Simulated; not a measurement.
Data sheet: SnO$_{2}$ (DFT)

SnO₂:
```
SnO2
1.0
    4.76949     0.00000     0.00000
    0.00000     4.76949     0.00000
    0.00000     0.00000     3.21172
Sn O
2 4
Cartesian
  0.00000   0.00000   0.00000
  2.38474   2.38474   1.60586
  1.46077   1.46077   0.00000
  3.84552   0.92397   1.60586
  0.92397   3.84552   1.60586
  3.30871   3.30871   0.00000
```

Space group P4_2/mnm (No. 136), rutile; conventional cell a = 4.769 Å, b = 4.769 Å, c = 3.212 Å, α = 90.00°, β = 90.00°, γ = 90.00°.

Method: DFT-PBEsol with PAW potentials. Structure relaxed to zero pressure with the same functional. Other levels are named where they apply.

**Cell and energy**

| Property | Value |
|---|---|
| Volume per atom | 12.18 Å³ |
| Density | 6.85 g/cm³ |
| Formation energy from the elements (no fitted shifts) | -1.69 eV/atom |

**Electronic structure**

| Quantity | Value |
|---|---|
| Band gap | 0.92 eV (direct) |
| Valence-band maximum | at Γ |
| Conduction-band minimum | at Γ |
| Electron effective mass | 0.17, 0.19, 0.19 mₑ (principal values) |
| Electron effective mass with spin–orbit coupling | 0.17, 0.19, 0.19 mₑ (principal values) |
| Hole effective mass | 1.3, 1.3, 1.7 mₑ (principal values) |
| Hole effective mass with spin–orbit coupling | 1.3, 1.3, 1.7 mₑ (principal values) |
| HSE06 gap on the PBEsol cell | 2.75 eV |
| Gap with spin–orbit coupling | 0.93 eV |

**Mechanics**

| Item | Value |
|---|---|
| Bulk modulus (Birch–Murnaghan fit) | 185 GPa |
| Pressure derivative B′ | 5.4 |
| Elastic constants (relaxed ions, GPa) | C11 = 230, C12 = 161, C13 = 143, C33 = 404, C44 = 89.5, C66 = 191 |
| Mechanical stability | stable (all eigenvalues of C positive) |
| Hill bulk and shear moduli | 191 and 88.3 GPa |
| Young's modulus | 230 GPa |
| Poisson's ratio | 0.30 |
| Debye temperature from the elastic constants | 519 K |

**Dielectric response**

| Item | Result |
|---|---|
| Electronic dielectric constant ε∞ (DFPT) | 4.59 (xx = yy), 4.90 (zz) |
| Born charges (a third of the trace) | Sn +4.28, O -2.14 e |

Measured values beside these (the calculation is for a static lattice, so differences also hold thermal and zero-point effects unless the basis says static lattice):

| quantity | measured | PBEsol | basis and source |
|---|---|---|---|
| a (Å) | 4.737 | 4.769 | room temperature; as given in Zenji Hiroi, Progress in Solid State Chemistry (2015), arXiv:1503.02262 |
| c (Å) | 3.186 | 3.212 | room temperature; as given in Zenji Hiroi, Progress in Solid State Chemistry (2015), arXiv:1503.02262 |
| ε∞ | 4.06 | 4.70 | temperature not stated; as given in Jiangang He, Cesare Franchini, Journal of Physics Condensed Matter (2017), arXiv:1706.08159 |
| K_Hill (GPa) | 212 | 191 | temperature not stated; as given in Cormac Toher, Corey Oses, Jose J. Plata et al., Physical Review Materials (2017), arXiv:1611.05714 |
| C11 (GPa) | 262 | 230 | temperature not stated; as given in arXiv:1811.08464 |
| C12 (GPa) | 177 | 161 | temperature not stated; as given in arXiv:1811.08464 |
| C13 (GPa) | 156 | 143 | temperature not stated; as given in arXiv:1811.08464 |
| C33 (GPa) | 450 | 404 | temperature not stated; as given in arXiv:1811.08464 |
| C44 (GPa) | 103 | 89.5 | temperature not stated; as given in arXiv:1811.08464 |

The cell was relaxed with PBEsol under the symmetry of its start. The references are the lowest solids computed at this level, not always the standard phases (solids in place of the gases). Spin–orbit coupling is left out wherever it is not named.

Potentials: the later of the program's two PAW sets.
